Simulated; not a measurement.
CuI (zinc blende): measured values beside static-lattice DFT from the program (plane waves, PAW), each functional on its own relaxed cell.

Basis and source of the measured values:
- a, V: temperature not stated; as given in arXiv:2305.18931
- B₀: temperature not stated; as given in Abhijith M. Gopakumar, M. K. Gupta, R. Mittal et al., Physical Chemistry Chemical Physics (2017), arXiv:1612.07068
- gap: temperature not stated; as given in arXiv:2211.14644
- ε∞: temperature not stated; square of the low-frequency refractive index; as given in Yuwei Li, Jifeng Sun, David J. Singh, Physical Review Materials (2018), arXiv:1803.04771
- ΔH_f: room temperature; 298 K; as given in Amanda Wang, Ryan Kingsbury, Matthew McDermott et al., Scientific Reports (2021), doi:10.1038/s41598-021-94550-5

```csv
quantity,measured,PBEsol
a (Å),6.053,5.939
V (Å³/atom),27.72,26.18
B₀ (GPa),36.6,49.4
gap (eV),3.12,1.17
ε∞,4.84,6.70
ΔH_f (eV/atom),-0.35,-0.11
gap with spin–orbit coupling (eV),3.12,1.00
```

Where the basis is not the static lattice, differences also hold thermal and zero-point effects, which the calculations leave out.

The cell was relaxed under the symmetry of its start. Named crystals with no word on spin ran without spin polarisation. Scalar-relativistic: spin–orbit coupling is off unless named, which matters more the heavier the elements.

Potentials: the earlier of the program's two PAW sets. The files were generated under PBE; for other functionals the program regenerates the frozen cores, and for LDA and PBEsol the local potential too.

The program is a plane-wave DFT code.

Formation energies count from the lowest solids of the elements computed at the same level, not from gases.
